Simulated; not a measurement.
We consider rock-salt TiN, described by PBE-D4 (plane waves, PAW).

Run with plane-wave cutoff 520 eV, 22×22×22 k mesh, Fermi–Dirac smearing 0.05 eV, no spin polarisation, scalar-relativistic PAW data made under PBE.

Pressure at four volumes; x = ln(V/9.339 Å³). One pressure is withheld.

| V (Å³/atom) | x | P (GPa) |
|---|---|---|
| 8.779 | -0.0618 | 20.24 |
| 9.339 | 0.0000 | 0.02 |
| 9.713 | 0.0393 | -10.35 |
| 9.900 | 0.0583 | ? |

Problem. Pass a parabola P(x) through the three rows shown, estimate the bulk modulus and its pressure derivative near zero pressure, and predict the withheld pressure.

Solution. Slopes between the rows: (0.02 − (20.24))/(0.0000 − (-0.0618)) = -327.18 and (-10.35 − (0.02))/(0.0393 − (0.0000)) = -263.87 GPa. Their difference over the span 0.1011 is c = 63.31/0.1011 = 626.2 GPa, so P(x) = 20.24 + (-327.18)(x − (-0.0618)) + 626.2 (x − (-0.0618))(x − (0.0000)). At the middle row B = −dP/dx = −[-327.18 + 626.2 × 0.0618] = 288.5 GPa, and B′ = dB/dP = 2c/B = 4.3. At x = 0.0583 the parabola gives -14.67 GPa; the run gives -14.78 GPa. The Birch–Murnaghan fit to the energies at all volumes has B0 = 287 GPa and B′ = 4.2.

Measured, for comparison: bulk modulus 288 GPa (temperature not stated, no zero-point or thermal correction; as tabulated in Krasnenko and Brik (2013), arXiv:1306.3139). Computed (rounded) less measured: bulk modulus -0.3 %.

The program is a code for electronic structure.
